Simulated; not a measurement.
Chalcopyrite AgAlSe2 was calculated with PBE-D4 (plane waves, PAW).

Numerical settings: plane-wave cutoff 520 eV, 8×8×8 k mesh, Fermi–Dirac smearing 0.01 eV, no spin polarisation, scalar-relativistic PAW data made under PBE.

The cell is scaled about its equilibrium volume:

Shape and atoms are relaxed at each volume.

```csv
V (Å³/atom),P (GPa),direct gap at Γ (eV),c (Å),a (Å)
23.247,2.67,1.357,10.690,5.899
23.732,1.26,1.291,10.807,5.927
24.216,-0.01,1.229,10.912,5.959
24.700,-1.14,1.170,10.999,5.994
25.185,-2.15,1.115,11.091,6.028
```

A straight line through the gaps at Γ against ln V gives a volume deformation potential dE_g(Γ)/d ln V of -3.0 eV: the gap at Γ widens under compression.

Measured, for comparison: band gap 2.55 eV (temperature not stated, not corrected to a static lattice, direct or pseudo-direct at Γ; as tabulated in Ghosh et al. (2024), arXiv:2401.16805).

Note: the bulk modulus comes from volumes at which shape and atoms were relaxed.

Spin–orbit coupling is not included.

The program is a quantum-chemistry and plane-wave code.
